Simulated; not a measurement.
In r²SCAN (plane waves, PAW), LuIr2 in the cubic Laves (MgCu2 type) structure (Fd-3m) relaxes to a = 7.463 Å. Against the elements it lies at -0.88 eV/atom, with no fitted shifts.

Electronic character: metallic (no gap).

Measured, for comparison: ΔH_f (eV/atom) -0.74 [room temperature; 298 K; as given in Amanda Wang, Ryan Kingsbury, Matthew McDermott et al., Scientific Reports (2021), doi:10.1038/s41598-021-94550-5] against -0.88. The calculation is for a static lattice.

The first step of the workflow began from a Materials Project structure, measured or hypothetical; the Crystallography Open Database files this formula in space group No. 227, but the cells were not matched. Its standing as an ambient phase is unchecked. Symmetry was held in the r²SCAN relaxation; whether a distortion lowers the energy is not shown. The run is not spin-polarised. The references are the lowest solids computed at this level, not always the standard phases. Spin–orbit coupling is left out wherever it is not named.

Potentials: the later of the program's two PAW sets.
